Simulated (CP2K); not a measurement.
**C2H5N (N-methylmethanimine): AM1**

What is the vertical electron affinity of C2H5N (N-methylmethanimine) at AM1? 

The calculation is run with CP2K 2026.2.

3 further runs of the same task are left out: 3 that didn't finish.

**The experiment to reproduce.**

NIST CCCBDB quotes, for the gas: dipole moment 1.53 D.

The runs below are set against these values where they give the same quantity.

### Step 1. Starting point

C2H5N: 8 atoms, total charge 0, spin state singlet. As SMILES, `C=NC`. Geometry: relaxed at PBE0-D4/def2-TZVP.

Bond lengths: C1–N2 1.257 Å, N2–C3 1.439 Å, C1–H4 1.100 Å, C1–H5 1.090 Å, C3–H6 1.100 Å, C3–H7 1.093 Å, C3–H8 1.093 Å. Angles: C1–N2–C3 117.9°, N2–C1–H4 123.2°, N2–C1–H5 119.4°, N2–C3–H6 113.7°, N2–C3–H7 109.0°, N2–C3–H8 109.1°, H4–C1–H5 117.3°, H6–C3–H7 109.1°, H6–C3–H8 109.1°, H7–C3–H8 106.7°.

### Step 2. The energy at AM1

The input, molecule.xyz:

```xyz
8

C     -0.710300     0.748600    -0.789300
N      0.446000     0.313400    -0.558400
C      0.623700    -0.564000     0.568100
H     -1.585200     0.492200    -0.173900
H     -0.872600     1.413800    -1.636900
H     -0.302900    -0.759200     1.127700
H      1.036200    -1.514100     0.218000
H      1.365100    -0.130600     1.244700
```

The input, mol.inp:

```
&GLOBAL
   PROJECT_NAME mol
   RUN_TYPE ENERGY
   PRINT_LEVEL MEDIUM
&END

&FORCE_EVAL
   METHOD QUICKSTEP
   &DFT
      CHARGE 0
      MULTIPLICITY 1
      &QS
         METHOD AM1
         EPS_DEFAULT 1.0E-10
         &SE
            &COULOMB
               CUTOFF [angstrom] 50
               RC_RANGE [angstrom] 0
            &END
            &EXCHANGE
               CUTOFF [angstrom] 50
               RC_RANGE [angstrom] 0
            &END
         &END
      &END
      &POISSON
         PERIODIC NONE
         POISSON_SOLVER ANALYTIC
      &END
      &SCF
         SCF_GUESS ATOMIC
         EPS_SCF 1.0E-07
         MAX_SCF 40
         &OT ON
            MINIMIZER DIIS
            PRECONDITIONER FULL_SINGLE_INVERSE
         &END
         &OUTER_SCF
            EPS_SCF 1.0E-07
            MAX_SCF 8
         &END
      &END
      &PRINT
         &MOMENTS
            PERIODIC F
            REFERENCE COM
            MAX_MOMENT 1
         &END
         &MO_CUBES
            NLUMO 5
            NHOMO -1
            WRITE_CUBE F
         &END
         &HIRSHFELD OFF
         &END
      &END
   &END
   &SUBSYS
      &CELL
         ABC [angstrom] 11 10.9 10.9
         PERIODIC NONE
      &END
      &TOPOLOGY
         COORD_FILE_NAME molecule.xyz
         COORD_FILE_FORMAT XYZ
         &CENTER_COORDINATES
         &END
      &END
   &END
&END
```

Command:

```bash
$ OMP_NUM_THREADS=1 cp2k.psmp -i mol.inp > mol.out 2>&1
```

What it wrote:

```text
CP2K| version string:                                       CP2K version 2026.2
[...]
 GLOBAL| Method name                                                        CP2K
[...]
 GLOBAL| Run type                                                         ENERGY
[...]
                             - Atoms:                                          8
[...]
                             - Spherical basis functions:                     17
[...]
 Number of electrons:                                                         18
[...]
     1 OT DIIS     0.80E-01    0.0     0.43114354       -15.2758292352 -1.53E+01
[...]
    16 OT DIIS     0.80E-01    0.0     0.00000005       -19.5204658844 -1.56E-12
  *** SCF run converged in    16 steps ***
  Core-core repulsion energy [eV]:                            937.96271752054247
  Core Hamiltonian energy [eV]:                              -824.92631022924411
  Two-electron integral energy [eV]:                        -1288.43059506228406
  Electronic energy [eV]:                                   -1469.14160776038602
  Total energy [eV]:                                         -531.17889023984367
  Atomic reference energy [eV]:                               532.03937366385298
  Heat of formation [kcal/mol]:                                19.84322073009908
[...]
 SE_DIPOLE| Moment [Debye]          1.34025959       0.35848845      -0.89147432
 SE_DIPOLE| Derivative [a.u.]       0.00000000       0.00000000       0.00000000
 *** WARNING in qs_scf_post_se.F:140 :: Printing of MO cube files not ***
 *** implemented for Semi-Empirical method.                           ***
 ENERGY| Total FORCE_EVAL ( QS ) energy [hartree]            -19.520465884422915
[...]
```

Run time: 0.66 s. Hardware: 1 thread of Arm Neoverse V1, shared host.

### Step 3. The doublet anion, same level

molecule.xyz is that of step 2.

The input, gas.inp:

```
&GLOBAL
   PROJECT gas
   RUN_TYPE ENERGY
   PRINT_LEVEL MEDIUM
&END GLOBAL
&FORCE_EVAL
   METHOD Quickstep
   &DFT
      CHARGE -1
      MULTIPLICITY 2
      SPIN_POLARIZED T
      &QS
         METHOD AM1
         EPS_DEFAULT 1.0E-10
         &SE
            &COULOMB
               CUTOFF [angstrom] 50
               RC_RANGE [angstrom] 0
            &END COULOMB
            &EXCHANGE
               CUTOFF [angstrom] 50
               RC_RANGE [angstrom] 0
            &END EXCHANGE
         &END SE
      &END QS
      &POISSON
         PERIODIC NONE
         POISSON_SOLVER ANALYTIC
      &END POISSON
      &SCF
         SCF_GUESS ATOMIC
         EPS_SCF 1.0E-07
         MAX_SCF 40
         &OT
            MINIMIZER DIIS
            PRECONDITIONER FULL_SINGLE_INVERSE
         &END OT
         &OUTER_SCF
            EPS_SCF 1.0E-07
            MAX_SCF 8
         &END OUTER_SCF
      &END SCF
      &PRINT
         &MOMENTS
            PERIODIC F
            REFERENCE COM
            MAX_MOMENT 1
         &END MOMENTS
         &MO_CUBES
            NLUMO 5
            NHOMO -1
            WRITE_CUBE F
         &END MO_CUBES
         &HIRSHFELD OFF
         &END HIRSHFELD
      &END PRINT
   &END DFT
   &SUBSYS
      &CELL
         ABC 11 10.9 10.9
         PERIODIC NONE
      &END CELL
      &TOPOLOGY
         COORD_FILE_NAME molecule.xyz
         COORD_FILE_FORMAT XYZ
         &CENTER_COORDINATES
         &END CENTER_COORDINATES
      &END TOPOLOGY
   &END SUBSYS
&END FORCE_EVAL
```

Command:

```bash
$ OMP_NUM_THREADS=1 cp2k.psmp -i gas.inp > gas.out 2>&1
```

What it wrote:

```text
CP2K| version string:                                       CP2K version 2026.2
[...]
 GLOBAL| Method name                                                        CP2K
[...]
 GLOBAL| Run type                                                         ENERGY
[...]
                             - Atoms:                                          8
[...]
                             - Spherical basis functions:                     17
[...]
 Number of electrons:                                                         10
[...]
     1 OT DIIS     0.80E-01    0.0     0.19832565       -15.4231542539 -1.54E+01
[...]
    35 OT DIIS     0.80E-01    0.0     0.00000009       -19.4865917424 -1.04E-12
  *** SCF run converged in    35 steps ***
  Core-core repulsion energy [eV]:                            937.96271752054247
  Core Hamiltonian energy [eV]:                              -852.87049184190391
  Two-electron integral energy [eV]:                        -1230.69870727241937
  Electronic energy [eV]:                                   -1468.21984547811371
  Total energy [eV]:                                         -530.25712795757113
  Atomic reference energy [eV]:                               532.03937366385298
  Heat of formation [kcal/mol]:                                41.09956561422030
[...]
 SE_DIPOLE| Moment [Debye]          0.05317890       1.41405196      -1.92109670
 SE_DIPOLE| Derivative [a.u.]       0.00000000       0.00000000       0.00000000
 *** WARNING in qs_scf_post_se.F:140 :: Printing of MO cube files not ***
 *** implemented for Semi-Empirical method.                           ***
 ENERGY| Total FORCE_EVAL ( QS ) energy [hartree]            -19.486591742367828
[...]
```

Run time: 1.3 s. Hardware: 1 thread of Arm Neoverse V1, shared host.

### Step 4. Results

Level: AM1.

```
                                         quantity          value
                      singlet C2H5N: total energy   -19.52047 Eh
                     singlet C2H5N: dipole moment         1.65 D
                 singlet C2H5N: heat of formation  19.8 kcal/mol
                      doublet anion: total energy   -19.48659 Eh
                 doublet anion: heat of formation  41.1 kcal/mol
vertical electron affinity (to the doublet anion)      -0.922 eV
```

The anion lies 0.92 eV (88.9 kJ/mol) above the neutral: the electron isn't bound at this level. The measured dipole moment is 1.53 D (NIST CCCBDB); the computed value is 0.12 D (8 %) too high.
